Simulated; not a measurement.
**Property card for Ir**

Ir:
```cif
data_Ir
_chemical_formula_sum 'Ir1'
_space_group_name_H-M_alt 'P 1'
_space_group_IT_number 1
_cell_length_a 2.69474
_cell_length_b 2.69474
_cell_length_c 2.69474
_cell_angle_alpha 60.000
_cell_angle_beta 60.000
_cell_angle_gamma 60.000
loop_
_space_group_symop_operation_xyz
  'x, y, z'
loop_
_atom_site_label
_atom_site_type_symbol
_atom_site_fract_x
_atom_site_fract_y
_atom_site_fract_z
_atom_site_occupancy
Ir1 Ir 0.00000 0.00000 0.00000 1
```

Space group Fm-3m (No. 225), fcc (Cu type); conventional cell a = 3.8109 Å, b = 3.8109 Å, c = 3.8109 Å, α = 90.00°, β = 90.00°, γ = 90.00°.

Method: the unnamed program at the LDA level (PAW). Geometry: relaxed at this level of theory. Other levels are named where they apply.

Cell and energy:

```yaml
volume_per_atom: 13.84 Å³
density: 23.07 g/cm³
```

Electronic structure:

```yaml
electronic_character: metallic (no gap)
Density of states at the Fermi level: 0.86 states/eV per atom (mean over ±0.08 eV)
```

Mechanics:

```yaml
Bulk modulus (Birch–Murnaghan fit): 405 GPa
Pressure derivative B′: 5.0
Elastic constants (relaxed ions, GPa): C11 = 672, C12 = 272, C44 = 293
mechanical_stability: stable (all eigenvalues of C positive)
hill_bulk_and_shear_moduli: 406 and 251 GPa
Young's modulus: 625 GPa
Poisson's ratio: 0.24
debye_temperature_from_the_elastic_constants: 454 K
```

Measured values beside these (the calculation is for a static lattice, so differences also hold thermal and zero-point effects unless the basis says static lattice):

| quantity | measured | LDA | basis and source |
|---|---|---|---|
| a (Å) | 3.831 | 3.811 | static lattice; 0 K; static lattice: zero-point anharmonic expansion removed; as given in Daniel Mejia-Rodriguez, S. B. Trickey, Physical review. B. (2018), arXiv:1807.09216 |
| B₀ (GPa) | 365 | 405 | static lattice; 0 K; corrected for temperature and zero-point phonon effects; as given in H. Levämäki, M. P. J. Punkkinen, K. Kokko et al., Physical Review B (2014), arXiv:1402.3671 |
| C11 (GPa) | 590 | 672 | temperature not stated; as given in Michael J. Mehl, Dimitrios A. Papaconstantopoulos, Physical review. B, Condensed matter (1996), arXiv:mtrl-th/9602003 |
| C12 (GPa) | 249 | 272 | temperature not stated; as given in Michael J. Mehl, Dimitrios A. Papaconstantopoulos, Physical review. B, Condensed matter (1996), arXiv:mtrl-th/9602003 |
| C44 (GPa) | 262 | 293 | temperature not stated; as given in Michael J. Mehl, Dimitrios A. Papaconstantopoulos, Physical review. B, Condensed matter (1996), arXiv:mtrl-th/9602003 |

Symmetry was held in the LDA relaxation. The run is not spin-polarised. As this level gives no gap, shear constants depend on the k-mesh and smearing (Fermi–Dirac, 0.1 eV here). Scalar-relativistic: spin–orbit coupling is off unless named, which matters more the heavier the elements.

Potentials: the earlier of the program's two PAW sets. The files were generated under PBE; for other functionals the program regenerates the frozen cores, and for LDA and PBEsol the local potential too.
